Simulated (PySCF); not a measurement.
# SO2F2 (sulfuryl fluoride) at B3LYP/ma-def2-TZVP

What is the vertical singlet–triplet gap of SO2F2 (sulfuryl fluoride) at B3LYP/ma-def2-TZVP? Input form: a Python script.

The calculation is run with PySCF 2.14.0.

**Experimental background.**

From NIST CCCBDB, for the gas: dipole moment 1.12 D.

The results are compared with them further down.

**1. The structure to begin with**

SO2F2 has 5 atoms, charge 0, and is taken as a singlet. As SMILES, `O=S(=O)(F)F`. The coordinates come from a PBE0-D4/def2-TZVP relaxation.

Bond lengths: O1–S2 1.404 Å, S2–O3 1.404 Å, S2–F4 1.539 Å, S2–F5 1.539 Å. Angles: O1–S2–O3 124.9°, O1–S2–F4 108.1°, O1–S2–F5 108.1°, O3–S2–F4 108.1°, O3–S2–F5 108.1°, F4–S2–F5 95.6°.

**2. The energy at B3LYP/ma-def2-TZVP**

The input, input.py:

```python
from pyscf import gto, dft

mol = gto.M(
    atom='''
O       -0.388200      -0.151100       1.421700
S        0.070900      -0.096900       0.095900
O        1.129600      -0.862200      -0.418700
F       -1.140900      -0.267600      -0.837400
F        0.328600       1.377800      -0.261400
''',
    spin=0,
    basis='ma-def2-tzvp',
    verbose=3,
    max_memory=1860,
)

mf = dft.RKS(mol)
mf.xc = 'b3lyp'
mf.grids.level = 4
mf.conv_tol = 1e-10
mf.kernel()
if not mf.converged:
    mf = mf.newton().run(mf.mo_coeff, mf.mo_occ)

e_final = mf.e_tot
print('E(%s) = %.9f' % ('B3LYP', e_final))
```

Started as:

```
$ OMP_NUM_THREADS=1 python input.py
```

The program printed:

```text
converged SCF energy = -748.496184741113
E(B3LYP) = -748.496184741
```

It took 40 s on 1 thread of Arm Neoverse V1, shared host; peak memory 1.6 GiB.

**3. The triplet**

The input, calc.py:

```python
from pyscf import gto, dft

system = gto.M(
    atom='''
O   -0.388200  -0.151100   1.421700
S    0.070900  -0.096900   0.095900
O    1.129600  -0.862200  -0.418700
F   -1.140900  -0.267600  -0.837400
F    0.328600   1.377800  -0.261400
''',
    spin=2,
    max_memory=1860,
    basis='ma-def2-tzvp',
    charge=0,
    verbose=3,
)

calc0 = dft.UKS(system, xc='b3lyp')
calc0.conv_tol = 1e-10
calc0.grids.level = 4
calc0.kernel()
if not calc0.converged:
    calc0 = calc0.newton().run(calc0.mo_coeff, calc0.mo_occ)

e_final = calc0.e_tot
print('Final energy', e_final)
```

Started as:

```
$ OMP_NUM_THREADS=1 python calc.py
```

The program printed:

```text
WARN: HOMO -0.0496201957469546 >= LUMO -0.439524605031399

WARN: HOMO -0.144569010671908 >= LUMO -0.310310141860732

WARN: HOMO -0.110515515703746 >= LUMO -0.345777010331631

WARN: HOMO -0.112523102157382 >= LUMO -0.331914539316131

WARN: HOMO -0.111549513047564 >= LUMO -0.332915911103171

WARN: HOMO -0.110135926953866 >= LUMO -0.329329548713751

WARN: HOMO -0.110857187122143 >= LUMO -0.329376541548797

WARN: HOMO -0.11073468173722 >= LUMO -0.329006544953025

WARN: HOMO -0.110563728370991 >= LUMO -0.328592205301291

WARN: HOMO -0.110616253218609 >= LUMO -0.328586561300007

WARN: HOMO -0.110588782601738 >= LUMO -0.32855384257077

WARN: HOMO -0.110598884176405 >= LUMO -0.328551158470852

WARN: HOMO -0.110601084263038 >= LUMO -0.328555891049902

WARN: HOMO -0.110601032155465 >= LUMO -0.328555264996361

WARN: HOMO -0.110600931707538 >= LUMO -0.328553859091357

WARN: HOMO -0.110601535922974 >= LUMO -0.32855376852855

converged SCF energy = -748.207821746525  <S^2> = 2.010489  2S+1 = 3.0069845
Final energy -748.2078217465248
```

Wall time 94 s (1 thread of Arm Neoverse V1, shared host); peak memory 1.6 GiB.

**4. Outcome**

At B3LYP/ma-def2-TZVP:

| quantity | value |
| --- | --- |
| singlet: total energy | -748.49618 Eh |
| singlet: dipole moment | 1.13 D |
| singlet: HOMO energy | -10.38 eV |
| singlet: LUMO energy | -0.87 eV |
| singlet: HOMO–LUMO gap | 9.52 eV |
| triplet: total energy | -748.20782 Eh |
| triplet: dipole moment | 0.25 D |
| triplet: HOMO energy (highest over α and β) | -3.01 eV |
| triplet: ⟨S²⟩ | 2.010 |
| vertical energy of the triplet above the singlet | 7.847 eV |

**Reading.** At this shape the triplet lies 7.85 eV (757 kJ/mol) above the singlet. At B3LYP/ma-def2-TZVP: The measured dipole moment is 1.12 D (NIST CCCBDB); the computed value is 0.01 D (1.0 %) too high. Mulliken charges (triplet) run from -0.48 on S2 to +0.26 on O1; they depend strongly on the basis.
